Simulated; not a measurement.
# SiH₄ (singlet): correlated methods under varied settings at distance Si1–H5 = 1.165 Å

Aim: run SiH₄ (singlet) at one geometry under a spread of methods and options, and see what each costs and gives.

The runs use an electronic-structure code, Gaussian basis; the settings change from run to run.

18 further runs of the same task are left out: 2 for a mislabelled method, 12 that didn't finish, 4 set aside as unsound or not needed.

**1. The geometry**

The geometry derives from a PBE0/def2-TZVP stationary point (not a proven minimum). One bond is set to the value named and the two fragments are kept rigid.

5 atoms, charge 0, spin multiplicity 1.

Atoms are counted from 1 here; the program's logs count them from 0.

Bond lengths: Si1–H2 1.485 Å, Si1–H3 1.485 Å, Si1–H4 1.485 Å, Si1–H5 1.165 Å. Angles: H2–Si1–H3 109.5°, H2–Si1–H4 109.5°, H2–Si1–H5 109.5°, H3–Si1–H4 109.5°, H3–Si1–H5 109.5°, H4–Si1–H5 109.5°.

**2. CCSD/def2-SVP**

in.yaml reads:

```yaml
crystal:
  periodic: [false, false, false]
  atoms:
    - {symbol: Si, position_ang: [0.005800, -0.005809, -0.005764]}
    - {symbol: H, position_ang: [0.861649, 0.852935, 0.851067]}
    - {symbol: H, position_ang: [-0.853751, -0.860235, 0.851681]}
    - {symbol: H, position_ang: [-0.848931, 0.849726, -0.866912]}
    - {symbol: H, position_ang: [0.679424, -0.680550, -0.675226]}
basis:
  gaussian: {orbitals: def2-SVP}
magnetization: {spin_polarized: true, initial_magnetization: 0}
hamiltonian: {xc: {name: PBE}}
correlation: {method: ccsd, electrons: valence, diis_vectors: 4}
accuracy: high
```

The run is started by

```bash
$ dft run in.yaml --threads 1 --pin off --events-out ev --progress --plain --max-ram 2393MiB
```

The program printed, cut to the lines that bear on the results:

```text
Functional definition: PBE
  name "PBE"
  cite "Perdew, Burke & Ernzerhof, Phys. Rev. Lett. 77, 3865 (1996) doi:10.1103/PhysRevLett.77.3865"
  parent pbe
[...]
788 factors; integrals over basis functions are off by at most 2.9e-9 eV
[...]
mean field -7933.62682248 eV, -291.5554081208 hartree, gradient 4.6e-9 eV, S^2 0.000000; 0 other end points of the search recorded, 0 dependent functions left out
5 core orbitals not correlated: weight in the atoms' cores, before any rotation towards them, 1.000 or more for the frozen orbitals, at most 0.000 for the correlated occupied ones
reference -7920.77406646 eV, -291.0830780487 hartree; 4, 4 occupied and 29, 29 virtual orbitals, 788 factors
second order -3.32080968 eV of doubles, -0.18090218 eV of singles
cycle   1  -4.05149765 eV  change   -5.5e-1 eV  update   4.6e-2
[...]
cycle  18  -4.23154772 eV  change   4.1e-11 eV  update  2.8e-10
Total energy: -7925.00561417 eV, -291.2385845591 hartree
```

It took 1.6 s on 1 thread of Intel Xeon 6975P-C, shared host.

From the report: ⟨S²⟩ of the determinant 0.000 (pure singlet: 0.00); correlation -4.2315 eV; T1 0.021; largest double amplitude 0.04. The orbitals are Kohn-Sham ones, so correlation energy and T1 don't compare with those on Hartree-Fock orbitals.

**3. CCSD(T) on RHF/aug-cc-pVDZ**

Changes to in.yaml since step 2:

```diff
@@ -9,6 +9,5 @@
 basis:
-  gaussian: {orbitals: def2-SVP}
-magnetization: {spin_polarized: true, initial_magnetization: 0}
-hamiltonian: {xc: {name: PBE}}
-correlation: {method: ccsd, electrons: valence, diis_vectors: 4}
+  gaussian: {orbitals: aug-cc-pVDZ}
+magnetization: {spin_polarized: false}
+correlation: {method: ccsd_t, electrons: outside_noble_gas}
 accuracy: high
```

Same command.

The program printed, cut to the lines that bear on the results:

```text
Functional definition: HF
  name "HF"
  cite "Fock, Z. Phys. 61, 126 (1930) doi:10.1007/BF01340294"
  parent pbe
[...]
1258 factors; integrals over basis functions are off by at most 3.7e-9 eV
[...]
mean field -7923.53898781 eV, -291.1846870345 hartree, gradient 2.4e-8 eV, S^2 0.000000; 0 other end points of the search recorded, 0 dependent functions left out
5 core orbitals not correlated: weight in the atoms' cores, before any rotation towards them, 1.000 or more for the frozen orbitals, at most 0.000 for the correlated occupied ones
reference -7923.53898781 eV, -291.1846870345 hartree; 4, 4 occupied and 54, 54 virtual orbitals, 1258 factors
second order -3.32173159 eV of doubles, -0.00000000 eV of singles
cycle   1  -3.96036083 eV  change   -6.4e-1 eV  update   5.4e-2
[...]
cycle  19  -4.17987276 eV  change  -9.5e-11 eV  update  3.3e-10
perturbative correction -0.07435326 eV, -0.0027324320 hartree
Total energy: -7927.79321383 eV, -291.3410269571 hartree
```

It took 1.3 s on 1 thread of Intel Xeon 6975P-C, shared host.

From the report: correlation -4.2542 eV; T1 0.010; largest double amplitude 0.03.

**4. CCSDT(Q)/6-31G**

Changes to in.yaml since step 3:

```diff
@@ -9,5 +9,6 @@
 basis:
-  gaussian: {orbitals: aug-cc-pVDZ}
-magnetization: {spin_polarized: false}
-correlation: {method: ccsd_t, electrons: outside_noble_gas}
-accuracy: high
+  gaussian: {orbitals: 6-31G}
+magnetization: {spin_polarized: true, initial_magnetization: 0}
+hamiltonian: {xc: {name: r2SCAN}}
+correlation: {method: ccsdt_q, electrons: valence}
+output: {forces: true}
```

The command is unchanged.

The program printed, cut to the lines that bear on the results:

```text
Functional definition: r2SCAN
  name "r2SCAN"
  cite "Furness, Kaplan, Ning, Perdew & Sun, J. Phys. Chem. Lett. 11, 8208 (2020) doi:10.1021/acs.jpclett.0c02405"
  cite "Furness, Kaplan, Ning, Perdew & Sun, J. Phys. Chem. Lett. 11, 9248 (2020) doi:10.1021/acs.jpclett.0c03077"
  parent r2scan
[...]
461 factors; integrals over basis functions are off by at most 8.1e-8 eV
[...]
mean field -7938.43062090 eV, -291.7319444565 hartree, gradient 7.9e-6 eV, S^2 0.000000; 0 other end points of the search recorded, 0 dependent functions left out
5 core orbitals not correlated: weight in the atoms' cores, before any rotation towards them, 1.000 or more for the frozen orbitals, at most 0.000 for the correlated occupied ones
reference -7921.45441263 eV, -291.1080803096 hartree; 4, 4 occupied and 12, 12 virtual orbitals, 461 factors
second order -1.66992063 eV of doubles, -0.09080638 eV of singles
cycle   1  -2.15665925 eV  change   -4.0e-1 eV  update   4.8e-2
[...]
cycle  10  -2.35568948 eV  change   -2.3e-7 eV  update   1.9e-7
perturbative correction -0.00050629 eV, -0.0000186058 hartree
[...]
Total energy: -7923.81060840 eV, -291.1946689069 hartree
Atom 0 at     0.005800    -0.005809    -0.005764 Å, force    -7.021009     7.032626     6.977632 eV/Å
Atom 1 at     0.861649     0.852935     0.851067 Å, force     0.261966     0.379912     0.378738 eV/Å
Atom 2 at    -0.853751    -0.860235     0.851681 Å, force    -0.380106    -0.261323     0.378957 eV/Å
Atom 3 at    -0.848931     0.849726    -0.866912 Å, force    -0.378313     0.378710    -0.264310 eV/Å
Atom 4 at     0.679424    -0.680550    -0.675226 Å, force     7.517463    -7.529926    -7.471018 eV/Å
Dipole moment:     0.053051    -0.053138    -0.052723 e Å
```

Wall time 6.5 s (1 thread of Intel Xeon 6975P-C, shared host).

From the report: ⟨S²⟩ of the determinant 0.000 (pure singlet: 0.00); correlation -2.3562 eV; T1 0.013; largest double amplitude 0.04. The orbitals are Kohn-Sham ones, so correlation energy and T1 don't compare with those on Hartree-Fock orbitals.

**5. CCSDT(Q)/B on UHF/cc-pVDZ**

Changes to in.yaml since step 4:

```diff
@@ -9,6 +9,5 @@
 basis:
-  gaussian: {orbitals: 6-31G}
+  gaussian: {orbitals: cc-pVDZ}
 magnetization: {spin_polarized: true, initial_magnetization: 0}
-hamiltonian: {xc: {name: r2SCAN}}
-correlation: {method: ccsdt_q, electrons: valence}
+correlation: {method: ccsdt_q_b, electrons: outside_noble_gas, diis_vectors: 12}
 output: {forces: true}
```

The command is unchanged.

The program printed:

```text
Functional definition: HF
  name "HF"
  cite "Fock, Z. Phys. 61, 126 (1930) doi:10.1007/BF01340294"
  parent pbe
  exchange = exact_x
  correlation = 0
711 factors; integrals over basis functions are off by at most 2.1e-7 eV
mean field evaluation 1: about -7922.9395 eV, gradient 7.1e0 eV
mean field evaluation 2: about -7922.9407 eV, gradient 7.1e0 eV
mean field evaluation 4: about -7923.5277 eV, gradient 2.4e-1 eV
mean field evaluation 8: about -7923.5283 eV, gradient 1.3e-5 eV
mean field -7923.52829901 eV, -291.1842942284 hartree, gradient 1.9e-6 eV, S^2 0.000000; 0 other end points of the search recorded, 0 dependent functions left out
5 core orbitals not correlated: weight in the atoms' cores, before any rotation towards them, 1.000 or more for the frozen orbitals, at most 0.000 for the correlated occupied ones
reference -7923.52829901 eV, -291.1842942284 hartree; 4, 4 occupied and 29, 29 virtual orbitals, 711 factors
second order -3.18417312 eV of doubles, -0.00000000 eV of singles
cycle   1  -3.81025264 eV  change   -6.3e-1 eV  update   5.7e-2
cycle   2  -4.08572303 eV  change   -2.8e-1 eV  update   2.1e-2
cycle   3  -4.10079049 eV  change   -1.5e-2 eV  update   5.9e-3
cycle   4  -4.10305610 eV  change   -2.3e-3 eV  update   2.4e-3
cycle   5  -4.10201137 eV  change    1.0e-3 eV  update   5.1e-4
cycle   6  -4.10163192 eV  change    3.8e-4 eV  update   1.3e-4
cycle   7  -4.10169716 eV  change   -6.5e-5 eV  update   3.3e-5
cycle   8  -4.10170424 eV  change   -7.1e-6 eV  update   7.9e-6
cycle   9  -4.10170095 eV  change    3.3e-6 eV  update   2.4e-6
cycle  10  -4.10170074 eV  change    2.1e-7 eV  update   6.6e-7
perturbative correction -0.00140817 eV, -0.0000517494 hartree
the calculation of the forces begins
mean field evaluation 16: about -7923.5271 eV, gradient 1.5e-2 eV
Total energy: -7927.63140793 eV, -291.3350806997 hartree
Atom 0 at     0.005800    -0.005809    -0.005764 Å, force    -6.915323     6.926760     6.872598 eV/Å
Atom 1 at     0.861649     0.852935     0.851067 Å, force     0.032252     0.142922     0.142294 eV/Å
Atom 2 at    -0.853751    -0.860235     0.851681 Å, force    -0.142899    -0.032001     0.142343 eV/Å
Atom 3 at    -0.848931     0.849726    -0.866912 Å, force    -0.142421     0.142594    -0.033134 eV/Å
Atom 4 at     0.679424    -0.680550    -0.675226 Å, force     7.168390    -7.180276    -7.124102 eV/Å
Dipole moment:     0.041243    -0.041311    -0.040988 e Å
```

It took 35 s on 1 thread of Intel Xeon 6975P-C, shared host; peak memory 0.82 GiB.

From the report: ⟨S²⟩ of the determinant 0.000 (pure singlet: 0.00); correlation -4.1031 eV; T1 0.010; largest double amplitude 0.04.

**6. All runs side by side**

Where basis and cores are those of an earlier RCCSDT(Q)/cc-pVDZ run (-7927.6315 eV), and the state is the same kind, the miss against it is given.

| level | correlated | functions | energy (eV) | from RCCSDT(Q) (meV) | time |
| --- | --- | --- | --- | --- | --- |
| CCSD/def2-SVP (on PBE orbitals) | valence | 38 | -7925.0056 |  | 1.6 s |
| CCSD(T) on RHF/aug-cc-pVDZ | outside noble gas | 63 | -7927.7932 |  | 1.3 s |
| CCSDT(Q)/6-31G (on r2SCAN orbitals) | valence | 21 | -7923.8106 |  | 6.5 s |
| CCSDT(Q)/B on UHF/cc-pVDZ | outside noble gas | 38 | -7927.6314 | 0.1 | 35 s |

**7. Summary of results**

| quantity | value |
| --- | --- |
| runs | 4 |
| quickest | CCSD(T) on RHF/aug-cc-pVDZ, 1.3 s |
| slowest | CCSDT(Q)/B on UHF/cc-pVDZ, 35 s |

Total energies in different bases, with other cores or another treatment of relativity can't be set against each other. CCSDT(Q)/B on UHF/cc-pVDZ took 26 times as long as CCSD(T) on RHF/aug-cc-pVDZ; the jobs differ in more than the method.
